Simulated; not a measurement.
**Redistribution: C4H9Cl + C2H4Cl2 → C3H6Cl2 + C3H7Cl**

Species: C4H9Cl (1-chlorobutane) `CCCCCl`, singlet; C2H4Cl2 (1,2-dichloroethane) `ClCCCl`, singlet; C3H6Cl2 (1,3-dichloropropane) `ClCCCCl`, singlet; C3H7Cl (1-chloropropane) `CCCCl`, singlet. The partners trade CH3 for Cl; both sit on C, so the bond types are kept.

Shapes, held fixed at every level: PBE0-D4/def2-TZVP. Flexible molecules stand in one conformer, not always the lowest. Programs: an electronic-structure code. The zero-point and thermal change to 298 K, harmonic and unscaled (PBE0-D4/def2-TZVP), is +0.7 kJ/mol.

**The experiment to reproduce.** Tabulated heats of formation (Active Thermochemical Tables, CRC Handbook of Chemistry and Physics): C4H9Cl -154.4 (CRC); C2H4Cl2 -130.1 (ATcT); C3H6Cl2 -159.2 (CRC); C3H7Cl -131.9 (CRC) kJ/mol, which give ΔH(298 K) = -6.6 kJ/mol.

```json
{"level": "HF/def2-SVP", "kind": "Hartree–Fock", "ΔH (kJ/mol)": "-9.6", "computed − measured": "-3.0", "core time (all species)": "–"}
{"level": "SPW92/def2-TZVPP", "kind": "LDA", "ΔH (kJ/mol)": "-7.1", "computed − measured": "-0.5", "core time (all species)": "17 s"}
{"level": "PBE-D4/def2-TZVPP", "kind": "GGA", "ΔH (kJ/mol)": "-7.2", "computed − measured": "-0.6", "core time (all species)": "32 s"}
{"level": "r2SCAN0-D4/def2-TZVPP", "kind": "global hybrid", "ΔH (kJ/mol)": "-7.9", "computed − measured": "-1.2", "core time (all species)": "61 s"}
{"level": "B2PLYP/def2-TZVPP", "kind": "double hybrid", "ΔH (kJ/mol)": "-7.9", "computed − measured": "-1.3", "core time (all species)": "68 s"}
{"level": "MP2/def2-TZVPP", "kind": "perturbation theory", "ΔH (kJ/mol)": "-7.7", "computed − measured": "-1.1", "core time (all species)": "–"}
{"level": "CCSD(T)/CBS estimate", "kind": "coupled cluster or CI", "ΔH (kJ/mol)": "-7.6", "computed − measured": "-1.0", "core time (all species)": "30 min"}
```

All levels lie within 4 kJ/mol, near the uncertainty of the heats themselves, so they can't be ranked here. The heats of C4H9Cl, C3H6Cl2, C3H7Cl come from older tables and can be uncertain by 10 kJ/mol or more. The CBS estimate extrapolates MP2 from def2-TZVPP and def2-QZVPP and adds CCSD(T) − MP2 in the triple-zeta set, cores frozen. Core time is wall time times threads, on shared x86 and Arm servers, and rough.

Timing: 28 of the runs behind this (inputs of 8 to 14 atoms) took 0.85 s to 7.6 min of wall time each (median 4.4 s), on 2 to 4 threads of Arm Neoverse V1 or Intel Xeon 6975P-C. Of these: PBE-D4/def2-TZVPP single point (4 runs), 1.6 to 3.8 s each; CCSD(T)/def2-SVP single point (4 runs), 1.1 to 5 s each; r2SCAN0-D4/def2-TZVPP single point (4 runs), 2.9 to 7 s each; PBE0-D4/def2-TZVP vibrational analysis (4 runs), 33 s to 3.3 min each; CCSD(T)/def2-TZVPP single point (4 runs), 16 s to 7.6 min each. The times give a sense of scale, and aren't a controlled comparison. The hosts were shared, so the times are rough. The program was a development build.
